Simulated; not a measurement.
1T (CdI2-type) PtSe₂: properties by level of theory

Reference values: lattice constant a 3.727 Å (measured, temperature not stated, not corrected to a static lattice; as tabulated in Björkman (2014), arXiv:1406.2436); lattice parameter c 5.074 Å (measured, temperature not stated, zero-point anharmonic expansion removed (computed with revB86b-DF2); no thermal correction; as tabulated in Björkman (2014), arXiv:1406.2436).

| level (code) | lattice parameter a (Å) | c axis length (Å) |
|---|---|---|
| PBE+SOC | 3.751 | 6.472 |
| HSE06-D3(BJ) | ? | 4.781 |
| PBE0 | 3.692 | 6.608 |
| r²SCANh | 3.699 | ? |

Task: Some entries are withheld; supply them.

Result: 
- HSE06-D3(BJ), lattice parameter a (Å): 3.717
- r²SCANh, c axis length (Å): 5.938

Differences from the reference values (errors of the level alone only where the reference is corrected to a static lattice):

```json
[
 {"level": "PBE+SOC", "lattice constant a (%)": "+0.64", "lattice parameter c (%)": "+28"},
 {"level": "HSE06-D3(BJ)", "lattice constant a (%)": "-0.27", "lattice parameter c (%)": "-5.77"},
 {"level": "PBE0", "lattice constant a (%)": "-0.94", "lattice parameter c (%)": "+30"},
 {"level": "r²SCANh", "lattice constant a (%)": "-0.75", "lattice parameter c (%)": "+17.0"}
]
```

Nearest: lattice constant a, not ranked (reference at room or unstated temperature); lattice parameter c, not ranked (reference at room or unstated temperature).

Caveats: exact exchange on metals is sensitive to the k mesh and can open a false gap (HSE06-D3(BJ)); for a layered or molecular solid the relaxed cell lies over 5 % above the published volume, where the minimum can be shallow (PBE+SOC, PBE0, r²SCANh); the cell comes from a level without a dispersion term, which matters for the spacing of layers, chains or molecules (PBE+SOC, PBE0, r²SCANh); the run warned that the count of filled bands differs between k points (HSE06-D3(BJ)). The program's density-functional and Hartree–Fock values are scalar-relativistic unless marked +SOC, with PAW data made under PBE.

Differences are worked out from the printed values.

Static lattice: no zero-point or thermal effects.
